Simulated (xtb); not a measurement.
xtb input (GFN1-xTB):

```bash
xtb mol.xyz --gfn 1 --sp --chrg 0 --uhf 0
```
mol.xyz:
```
2

Na    -0.00000000    -0.00000000    -1.43481058
Cl     0.00000000     0.00000000     0.92840684
```

Output:

```
           -------------------------------------------------
          |                Calculation Setup                |
           -------------------------------------------------

           -------------------------------------------------
          |                 G F N 1 - x T B                 |
           -------------------------------------------------

        Reference                      10.1021/acs.jctc.7b00118
      * Hamiltonian:
        H0-scaling (s, p, d)           1.850000    2.250000    2.000000
        zeta-weighting                 0.000000
      * Dispersion:
        s8                             2.400000
        a1                             0.630000
        a2                             5.000000
        s9                             0.000000
      * Repulsion:
        kExp                           1.500000
        rExp                           1.000000
      * Coulomb:
        alpha                          2.000000
        third order                    atomic
        anisotropic                    false
      * Halogen bond correction:
        rad-scale                      1.300000
        damping                        0.440000

          ...................................................
          :                      SETUP                      :
          :.................................................:
          :  # basis functions                  14          :
          :  # atomic orbitals                  13          :
          :  # shells                            5          :
          :  # electrons                         8          :
          :  # halogen bonds                     0          :
          :  max. iterations                   250          :
          :  Hamiltonian                  GFN1-xTB          :
          :  restarted?                      false          :
          :  GBSA solvation                  false          :
          :  PC potential                    false          :
          :  electronic temp.          300.0000000     K    :
          :  accuracy                    1.0000000          :
          :  -> integral cutoff          0.2500000E+02      :
          :  -> integral neglect         0.1000000E-07      :
          :  -> SCF convergence          0.1000000E-05 Eh   :
          :  -> wf. convergence          0.2000000E-04 e    :
          :  Broyden damping             0.4000000          :
          :  net charge                          0          :
          :  unpaired electrons                  0          :
          ...................................................

 iter      E             dE          RMSdq      gap      omega  full diag
   1     -4.6053696 -0.460537E+01  0.429E+00    6.06       0.0  T
   2     -4.6054007 -0.310764E-04  0.255E+00    5.96       1.0  T
   3     -4.6054125 -0.117999E-04  0.393E-02    5.83       1.8  T
   4     -4.6054133 -0.789152E-06  0.525E-03    5.85      13.5  T
   5     -4.6054133 -0.445864E-08  0.705E-04    5.85     100.3  T
   6     -4.6054133 -0.583347E-10  0.143E-05    5.85    4955.7  T
   7     -4.6054133 -0.923706E-13  0.192E-08    5.85  100000.0  T

   *** convergence criteria satisfied after 7 iterations ***

         #    Occupation            Energy/Eh            Energy/eV
      -------------------------------------------------------------
         1        2.0000           -0.8334802             -22.6802
         2        2.0000           -0.4435731             -12.0702
         3        2.0000           -0.4421508             -12.0315
         4        2.0000           -0.4421508             -12.0315 (HOMO)
         5                         -0.2272318              -6.1833 (LUMO)
         6                         -0.1555482              -4.2327
         7                         -0.1555482              -4.2327
         8                         -0.0041575              -0.1131
         9                          0.0335842               0.9139
       ...                                ...                  ...
        13                          0.0350501               0.9538
      -------------------------------------------------------------
                  HL-Gap            0.2149190 Eh            5.8482 eV
             Fermi-level           -0.3346913 Eh           -9.1074 eV

 SCC (total)                   0 d,  0 h,  0 min,  0.003 sec
 SCC setup                      ...        0 min,  0.000 sec (  3.469%)
 Dispersion                     ...        0 min,  0.000 sec (  1.106%)
 classical contributions        ...        0 min,  0.000 sec (  0.528%)
 integral evaluation            ...        0 min,  0.001 sec ( 30.694%)
 iterations                     ...        0 min,  0.001 sec ( 36.064%)
 molecular gradient             ...        0 min,  0.001 sec ( 22.904%)
 printout                       ...        0 min,  0.000 sec (  4.688%)

         :::::::::::::::::::::::::::::::::::::::::::::::::::::
         ::                     SUMMARY                     ::
         :::::::::::::::::::::::::::::::::::::::::::::::::::::
         :: total energy              -4.602268544935 Eh    ::
         :: gradient norm              0.011288879840 Eh/a0 ::
         :: HOMO-LUMO gap              5.848244344177 eV    ::
         ::.................................................::
         :: SCC energy                -4.605413263261 Eh    ::
         :: -> electrostatic           0.038442874349 Eh    ::
         :: repulsion energy           0.003381326423 Eh    ::
         :: dispersion energy         -0.000236608097 Eh    ::
         :: halogen bond corr.         0.000000000000 Eh    ::
         :: add. restraining           0.000000000000 Eh    ::
         :: total charge               0.000000000000 e     ::
         :::::::::::::::::::::::::::::::::::::::::::::::::::::

           -------------------------------------------------
          |                Property Printout                |
           -------------------------------------------------

    * Orbital Energies and Occupations

         #    Occupation            Energy/Eh            Energy/eV
      -------------------------------------------------------------
         1        2.0000           -0.8334802             -22.6802
         2        2.0000           -0.4435731             -12.0702
         3        2.0000           -0.4421508             -12.0315
         4        2.0000           -0.4421508             -12.0315 (HOMO)
         5                         -0.2272318              -6.1833 (LUMO)
         6                         -0.1555482              -4.2327
         7                         -0.1555482              -4.2327
         8                         -0.0041575              -0.1131
         9                          0.0335842               0.9139
        10                          0.0335842               0.9139
        11                          0.0338174               0.9202
        12                          0.0350501               0.9538
        13                          0.0350501               0.9538
      -------------------------------------------------------------
                  HL-Gap            0.2149190 Eh            5.8482 eV
             Fermi-level           -0.3346913 Eh           -9.1074 eV

  Mulliken/CM5 charges         n(s)   n(p)   n(d)
     1Na    0.72762  0.84043   0.096  0.177  0.000
     2Cl   -0.72762 -0.84043   1.912  5.816 -0.000

Wiberg/Mayer (AO) data.
largest (>0.10) Wiberg bond orders for each atom

 ---------------------------------------------------------------------------
     #   Z sym  total        # sym  WBO       # sym  WBO       # sym  WBO
 ---------------------------------------------------------------------------
     1  11 Na   0.519 --     2 Cl   0.519
     2  17 Cl   0.519 --     1 Na   0.519
Note: The following floating-point exceptions are signalling: IEEE_DENORMAL
normal termination of xtb
 ---------------------------------------------------------------------------

Topologies differ in total number of bonds
Writing topology from bond orders to xtbtopo.mol

 dipole moment from electron density (au)
     X       Y       Z
   0.0000  -0.0000  -3.8862  total (Debye):    9.878

           -------------------------------------------------
          | TOTAL ENERGY               -4.602268544935 Eh   |
          | GRADIENT NORM               0.011288879840 Eh/α |
          | HOMO-LUMO GAP               5.848244344177 eV   |
           -------------------------------------------------

------------------------------------------------------------------------
------------------------------------------------------------------------
 total:
 SCF:
```
